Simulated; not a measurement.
In the unnamed program at the HSE06 level (PAW), KZnF3 in the cubic perovskite structure (Pm-3m) relaxes to a = 4.079 Å. K has 12 nearest neighbours from 2.88 Å (cuboctahedral); Zn has 6 nearest neighbours from 2.04 Å (octahedral).

It is gapped at this level: 6.28 eV (indirect). The valence maximum lies at R and the conduction minimum at Γ.

An equation-of-state fit gives a bulk modulus of 77.4 GPa. Bader charges are K +0.90, Zn +1.53, F -0.81 e.

Measured, for comparison: a (Å) 4.055 [room temperature; as given in R. M. Dubrovin, A. C. Garcia-Castro, N. V. Siverin et al., Physical review. B. (2021), arXiv:2110.13026] against 4.079. The calculation is for a static lattice.

Symmetry was held in the HSE06 relaxation. The hybrid was solved on a coarse mesh, the path and, where they were found, the r²SCAN edge points; its band edges are the extreme levels among these.

Potentials: the later of the program's two PAW sets.
